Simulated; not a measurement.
# Si₂H₄ (singlet): one geometry, many settings

What do other methods and options give for Si₂H₄ (singlet) at this geometry, and how long do they take?

Method: the settings change from run to run; program: unnamed code, Gaussian basis.

20 further runs of the same task are left out: 11 that didn't finish, 9 set aside as unsound or not needed.

### Step 1. What is computed

The geometry is a PBE0/def2-TZVP stationary point (not a proven minimum).

6 atoms, charge 0, spin multiplicity 1.

Atoms are counted from 1 here; the program's logs count them from 0.

Bond lengths: Si1–Si2 2.391 Å, Si1–H3 1.489 Å, Si1–H4 1.494 Å, Si1–H5 1.494 Å, Si2–H6 1.525 Å. Angles: Si2–Si1–H3 119.1°, Si2–Si1–H4 107.3°, Si2–Si1–H5 107.3°, H3–Si1–H4 108.0°, H3–Si1–H5 108.0°, H4–Si1–H5 106.6°, Si1–Si2–H6 93.2°.

### Step 2. CISD/def2-SVP

in.yaml

```yaml
crystal:
  periodic: [false, false, false]
  atoms:
    - {symbol: Si, position_ang: [0.000000, 0.032451, 1.129510]}
    - {symbol: Si, position_ang: [0.000000, -0.081251, -1.258412]}
    - {symbol: H, position_ang: [0.000000, 1.366573, 1.790713]}
    - {symbol: H, position_ang: [1.197704, -0.720972, 1.609075]}
    - {symbol: H, position_ang: [-1.197704, -0.720972, 1.609075]}
    - {symbol: H, position_ang: [0.000000, 1.435141, -1.417119]}
basis:
  gaussian: {orbitals: def2-SVP}
correlation: {active_space: {ras: {orbitals: [6, 0, 40], electrons: 12, max_holes: 2, max_particles: 2}, fixed_orbitals: true}}
```

Launch:

```bash
> dft run in.yaml --threads 1 --pin off --events-out ev --progress --plain --max-ram 2393MiB
```

Output:

```text
Functional definition: HF
  name "HF"
  cite "Fock, Z. Phys. 61, 126 (1930) doi:10.1007/BF01340294"
  parent pbe
  exchange = exact_x
  correlation = 0
541 factors; integrals over basis functions are off by at most 1.2e-3 eV
mean field evaluation 1: about -15779.8454 eV, gradient 1.1e1 eV
mean field evaluation 2: about -15779.8458 eV, gradient 1.1e1 eV
mean field evaluation 4: about -15780.6826 eV, gradient 7.9e-1 eV
mean field evaluation 8: about -15780.6888 eV, gradient 9.6e-6 eV
mean field -15780.68875790 eV, -579.9296153179 hartree, gradient 7.3e-7 eV, S^2 0.000000; 0 other end points of the search recorded, 0 dependent functions left out
reference -15780.68875790 eV, -579.9296153179 hartree; 16, 16 occupied and 40, 40 virtual orbitals, 541 factors
state -15786.40860658 eV, -580.1398158798 hartree
Total energy: -15786.40860658 eV, -580.1398158798 hartree
```

It took 0.99 s on 1 thread of Arm Neoverse V2, shared host.

From the report: 42,201 determinants.

### Step 3. BCCD/def2-SVP

in.yaml, as its differences from that of step 2:

```diff
@@ -11,2 +11,5 @@
   gaussian: {orbitals: def2-SVP}
-correlation: {active_space: {ras: {orbitals: [6, 0, 40], electrons: 12, max_holes: 2, max_particles: 2}, fixed_orbitals: true}}
+magnetization: {spin_polarized: false}
+hamiltonian: {xc: {name: B3LYP}}
+correlation: {method: bccd, electrons: outside_noble_gas}
+scf: {omitted_lower_state_checks: [cluster_reference]}
```

Launched as before.

Output, shortened:

```text
Functional definition: B3LYP
  name "B3LYP"
  cite "Stephens, Devlin, Chabalowski & Frisch, J. Phys. Chem. 98, 11623 (1994) doi:10.1021/j100096a001"
  cite "Becke, Phys. Rev. A 38, 3098 (1988) doi:10.1103/PhysRevA.38.3098"
  cite "Lee, Yang & Parr, Phys. Rev. B 37, 785 (1988) doi:10.1103/PhysRevB.37.785"
  cite "Vosko, Wilk & Nusair, Can. J. Phys. 58, 1200 (1980) doi:10.1139/p80-159"
[...]
541 factors; integrals over basis functions are off by at most 1.2e-3 eV
[...]
mean field -15814.28588841 eV, -581.1642870912 hartree, gradient 1.5e-6 eV, S^2 0.000000; 0 other end points of the search recorded, 0 dependent functions left out
10 core orbitals not correlated: weight in the atoms' cores, before any rotation towards them, 1.000 or more for the frozen orbitals, at most 0.000 for the correlated occupied ones
reference -15780.31855215 eV, -579.9160105075 hartree; 6, 6 occupied and 40, 40 virtual orbitals, 541 factors
second order -5.27211183 eV of doubles, -0.19779021 eV of singles
cycle   1  -6.25023962 eV  change   -7.8e-1 eV  update   7.4e-2
[...]
cycle  10  -6.58506926 eV  change    6.8e-6 eV  update   9.9e-6
Total energy: -15786.90362141 eV, -580.1580073393 hartree
Checks for a lower state left out: cluster_reference
```

Wall time 1.4 s (1 thread of Arm Neoverse V2, shared host).

From the report: correlation -6.5851 eV; largest double amplitude 0.09.

### Step 4. MP2 on RHF/6-31++G**

in.yaml, as its differences from that of step 3:

```diff
@@ -10,6 +10,5 @@
 basis:
-  gaussian: {orbitals: def2-SVP}
+  gaussian: {orbitals: "6-31++G**"}
 magnetization: {spin_polarized: false}
-hamiltonian: {xc: {name: B3LYP}}
-correlation: {method: bccd, electrons: outside_noble_gas}
-scf: {omitted_lower_state_checks: [cluster_reference]}
+hamiltonian: {pseudopotentials: {relativity: none}}
+correlation: {method: mp2, electrons: outside_noble_gas}
```

Launched as before.

Output:

```text
Functional definition: HF
  name "HF"
  cite "Fock, Z. Phys. 61, 126 (1930) doi:10.1007/BF01340294"
  parent pbe
  exchange = exact_x
  correlation = 0
608 factors; integrals over basis functions are off by at most 1.2e-3 eV
mean field evaluation 1: about -15783.9106 eV, gradient 1.2e1 eV
mean field evaluation 2: about -15783.9237 eV, gradient 1.2e1 eV
mean field evaluation 4: about -15784.9485 eV, gradient 1.0e0 eV
mean field evaluation 8: about -15784.9592 eV, gradient 9.4e-4 eV
mean field -15784.95918554 eV, -580.0865506391 hartree, gradient 6.7e-6 eV, S^2 0.000000; 0 other end points of the search recorded, 0 dependent functions left out; unrestricted orbitals would lower it
10 core orbitals not correlated: weight in the atoms' cores, before any rotation towards them, 1.000 or more for the frozen orbitals, at most 0.000 for the correlated occupied ones
reference -15784.95918554 eV, -580.0865506391 hartree; 6, 6 occupied and 54, 54 virtual orbitals, 608 factors
second order -4.74115853 eV of doubles, -0.00000000 eV of singles
Total energy: -15789.70034407 eV, -580.2607850013 hartree
```

Run time: 0.45 s. Hardware: 1 thread of Arm Neoverse V2, shared host.

### Step 5. CISD/aug-cc-pVDZ

in.yaml, as its differences from that of step 4:

```diff
@@ -10,5 +10,4 @@
 basis:
-  gaussian: {orbitals: "6-31++G**"}
-magnetization: {spin_polarized: false}
-hamiltonian: {pseudopotentials: {relativity: none}}
-correlation: {method: mp2, electrons: outside_noble_gas}
+  gaussian: {orbitals: aug-cc-pVDZ}
+correlation: {active_space: {ras: {orbitals: [6, 0, 74], electrons: 12, max_holes: 2, max_particles: 2}, fixed_orbitals: true}}
+scf: {lower_state_search: off}
```

Same command.

Output:

```text
Functional definition: HF
  name "HF"
  cite "Fock, Z. Phys. 61, 126 (1930) doi:10.1007/BF01340294"
  parent pbe
  exchange = exact_x
  correlation = 0
these checks for a lower state are left out or cut short: stability, starts, cluster_reference, orbital_swaps, neighbouring_geometries, increment
892 factors; integrals over basis functions are off by at most 9.7e-4 eV
mean field evaluation 1: about -15784.7192 eV, gradient 1.2e1 eV
mean field evaluation 2: about -15784.7190 eV, gradient 1.2e1 eV
mean field evaluation 4: about -15785.7591 eV, gradient 1.0e0 eV
mean field evaluation 8: about -15785.7710 eV, gradient 8.0e-4 eV
mean field -15785.77100573 eV, -580.1163844805 hartree, gradient 1.2e-6 eV, S^2 0.000000; 0 other end points of the search recorded, 0 dependent functions left out
reference -15785.77100573 eV, -580.1163844805 hartree; 16, 16 occupied and 74, 74 virtual orbitals, 892 factors
state -15791.76812600 eV, -580.3367745856 hartree
Total energy: -15791.76812600 eV, -580.3367745856 hartree
Checks for a lower state left out: stability, starts, cluster_reference, orbital_swaps, neighbouring_geometries, increment
```

It took 5 s on 1 thread of Arm Neoverse V2, shared host; peak memory 0.34 GiB.

From the report: 144,513 determinants.

### Step 6. CCSD(T) on UHF/cc-pVDZ

in.yaml, as its differences from that of step 5:

```diff
@@ -10,4 +10,6 @@
 basis:
-  gaussian: {orbitals: aug-cc-pVDZ}
-correlation: {active_space: {ras: {orbitals: [6, 0, 74], electrons: 12, max_holes: 2, max_particles: 2}, fixed_orbitals: true}}
-scf: {lower_state_search: off}
+  gaussian: {orbitals: cc-pVDZ}
+magnetization: {spin_polarized: true, initial_magnetization: 0}
+correlation: {method: ccsd_t, electrons: valence}
+scf: {lower_state_search: full}
+output: {forces: true}
```

Same command.

Output, shortened:

```text
Functional definition: HF
  name "HF"
  cite "Fock, Z. Phys. 61, 126 (1930) doi:10.1007/BF01340294"
  parent pbe
[...]
539 factors; integrals over basis functions are off by at most 1.3e-3 eV
[...]
mean field -15785.83282554 eV, -580.1186563167 hartree, gradient 1.2e-6 eV, S^2 0.453599; 9 other end points of the search recorded, 0 dependent functions left out
determinant -15785.83282554 eV, -580.1186563167 hartree, with singles and doubles -15792.07353179 eV, -580.3479980414 hartree
determinant -15784.72139659 eV, -580.0778120563 hartree, with singles and doubles -15790.80613004 eV, -580.3014218861 hartree
determinant -15782.58222241 eV, -579.9991988551 hartree, with singles and doubles -15788.74354839 eV, -580.2256234086 hartree
determinant -15785.71377693 eV, -580.1142813612 hartree, with singles and doubles -15792.12978782 eV, -580.3500654122 hartree
[...]
second order -4.83140632 eV of doubles, -0.00000000 eV of singles
cycle   1  -6.24430985 eV  change   -3.6e-3 eV  update   1.0e-2
[...]
cycle  16  -6.28402691 eV  change   -9.2e-8 eV  update   3.4e-7
perturbative correction -0.16849548 eV, -0.0061920946 hartree
[...]
Total energy: -15792.28534793 eV, -580.3557821409 hartree
Atom 0 at     0.000000     0.032451     1.129510 Å, force     0.000000    -0.034958     0.232330 eV/Å
Atom 1 at     0.000000    -0.081251    -1.258412 Å, force    -0.000000    -0.101663    -0.330606 eV/Å
Atom 2 at     0.000000     1.366573     1.790713 Å, force     0.000000     0.106504     0.038501 eV/Å
Atom 3 at     1.197704    -0.720972     1.609075 Å, force     0.095523    -0.050741     0.056449 eV/Å
Atom 4 at    -1.197704    -0.720972     1.609075 Å, force    -0.095523    -0.050741     0.056449 eV/Å
Atom 5 at     0.000000     1.435141    -1.417119 Å, force     0.000000     0.131599    -0.053123 eV/Å
Dipole moment:     0.000000     0.054346    -0.068026 e Å
```

Run time: 8 s. Hardware: 1 thread of Arm Neoverse V2, shared host.

From the report: ⟨S²⟩ of the determinant 0.454 (pure singlet: 0.00); correlation -6.4525 eV; T1 0.084; largest double amplitude 0.10.

### Step 7. The runs in one table

Where basis and cores are those of an earlier RCCSDT(Q)/cc-pVDZ run (-15792.3381 eV), and the state is the same kind, the miss against it is given.

```tsv
level	correlated	functions	energy (eV)	from RCCSDT(Q) (meV)	time
CISD/def2-SVP	outside noble gas	56	-15786.4086		0.99 s
BCCD/def2-SVP (on B3LYP orbitals)	outside noble gas	56	-15786.9036		1.4 s
MP2 on RHF/6-31++G**	outside noble gas	70	-15789.7003		0.45 s
CISD/aug-cc-pVDZ	outside noble gas	90	-15791.7681		5 s
CCSD(T) on UHF/cc-pVDZ	valence	56	-15792.2853	52.8	8 s
```

### Step 8. Results

```
quantity                         value
    runs                             5
quickest  MP2 on RHF/6-31++G**, 0.45 s
 slowest   CCSD(T) on UHF/cc-pVDZ, 8 s
```

In words: Total energies in different bases, with other cores or another treatment of relativity can't be set against each other. CCSD(T) on UHF/cc-pVDZ took 18 times as long as MP2 on RHF/6-31++G**; the jobs differ in more than the method.
